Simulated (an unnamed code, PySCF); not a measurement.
Species: PH$_{2}$, charge 0, doublet. PH2 (SMILES [PH2], doublet).
B3LYP-D3(BJ)/def2-TZVP minimum from the unnamed code:
```
P
H 1 1.4234
H 1 1.4234 2 91.73
```
Charge 0, spin multiplicity 2.

Wanted: enthalpy of formation at 298 K (by atomisation, with ideal-gas terms from PySCF's Hessian at B3LYP-D3(BJ)/def2-TZVP and the atoms' measured values of the G2/97 table; no spin-orbit terms), in kJ/mol. UHF or UKS for unpaired electrons; spin-orbit terms are left out. CBS(X,Y): correlation extrapolated as X^-3, Hartree-Fock from the larger set (Q,5: extrapolated as (X+1)exp(-9√X)). A bracket is a step between two methods taken in the basis named. The functionals are non-relativistic, so their misses hold any scalar relativity. Double hybrids freeze cores in their MP2 part. 'core' is core correlation in cc-pwCVTZ (1s frozen past Ne), 'X2C' scalar relativity in cc-pVTZ-DK, both at CCSD(T). Full CI freezes restricted core orbitals, also for open shells; the composite that ends in it estimates full CI at the basis-set limit. Where a partner has so few electrons that a lower coupled-cluster level is exact, that level stands in.

Measured: 33.1 kcal/mol, 138.5 kJ/mol (G2/97 table in ASE (Curtiss et al.)).

Question: How far off this value is PBE/def2-TZVPD (unnamed code), in which direction, and which of these levels come nearer: PBE0/def2-TZVPD, B2PLYP/def2-TZVPD, CCSD(T)/CBS(cc-pV(Q+d)Z,cc-pV(5+d)Z) + core + X2C, and the same with steps to CCSDT(Q) and full CI?

Answer: PBE gives 131.9 kJ/mol, 6.6 kJ/mol below it. Errors of the others: PBE0/def2-TZVPD (unnamed code) 0.1; B2PLYP/def2-TZVPD (unnamed code) -0.4; CCSD(T)/CBS(cc-pV(Q+d)Z,cc-pV(5+d)Z) + core + X2C (unnamed code) -4.2; CCSD(T)/CBS(cc-pV(Q+d)Z,cc-pV(5+d)Z) + [CCSDT(Q) - CCSD(T)]/cc-pV(Q+d)Z + [FCI - CCSDT(Q)]/cc-pV(D+d)Z + core + X2C (unnamed code) -4.8 kJ/mol. Nearer than PBE: PBE0/def2-TZVPD, B2PLYP/def2-TZVPD, CCSD(T)/CBS(cc-pV(Q+d)Z,cc-pV(5+d)Z) + core + X2C, CCSD(T)/CBS(cc-pV(Q+d)Z,cc-pV(5+d)Z) + [CCSDT(Q) - CCSD(T)]/cc-pV(Q+d)Z + [FCI - CCSDT(Q)]/cc-pV(D+d)Z + core + X2C. The composite that ends in full CI lies 4.8 kJ/mol below the measured value, more than such a composite should miss for so small a molecule. The measured value is thus probably somewhat too high, and nearness to it here doesn't show which level is the more accurate.
